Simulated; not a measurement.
MgS (rock salt): measured values beside static-lattice DFT from the program (plane waves, PAW), each functional on its own relaxed cell.

Basis and source of the measured values:
- a, V, B₀: static lattice; 0 K; corrected for zero-point motion; as given in Tamar Goldzak, Xiao Wang, Hong-Zhou Ye et al., The Journal of Chemical Physics (2022), arXiv:2208.04865
- ω_TO: temperature not stated; as given in Artem Chmeruk, Maribel Núñez-Valdez, Applied Physics A (2023), arXiv:2212.11645
- ΔH_f: room temperature; 298 K; as given in Yubo Zhang, Daniil A. Kitchaev, Julia Yang et al., npj Computational Materials (2018), doi:10.1038/s41524-018-0065-z

```tsv
quantity	measured	PBE	PBEsol	r²SCAN
a (Å)	5.188	(withheld)	5.182	5.205
V (Å³/atom)	17.45	(withheld)	17.39	17.63
B₀ (GPa)	81.0	(withheld)	78.1	79.8
ω_TO (cm⁻¹)	240	–	243	237
ΔH_f (eV/atom)	-1.79	(withheld)	-1.49	-1.67
```

Question: Complete the blanks.

Answer: 
- a (Å), PBE: 5.230
- V (Å³/atom), PBE: 17.88
- B₀ (GPa), PBE: 73.9
- ΔH_f (eV/atom), PBE: -1.44

Errors where the measurement is reduced to the static lattice: a: PBE 0.8 %, PBEsol -0.1 %, r²SCAN 0.3 %; V: PBE 2.4 %, PBEsol -0.4 %, r²SCAN 1.0 %; B₀: PBE -8.8 %, PBEsol -3.6 %, r²SCAN -1.5 %.

Where the basis is not the static lattice, differences also hold thermal and zero-point effects, which the calculations leave out.

All cells were relaxed under the symmetry of their starts (and spin orders); stability against distortions was not tested throughout.

Potentials: the earlier of the program's two PAW sets. The files were generated under PBE; for other functionals the program regenerates the frozen cores, and for LDA and PBEsol the local potential too.

The program is a plane-wave DFT code.

Formation energies count from the lowest solids of the elements computed at the same level, not from gases.
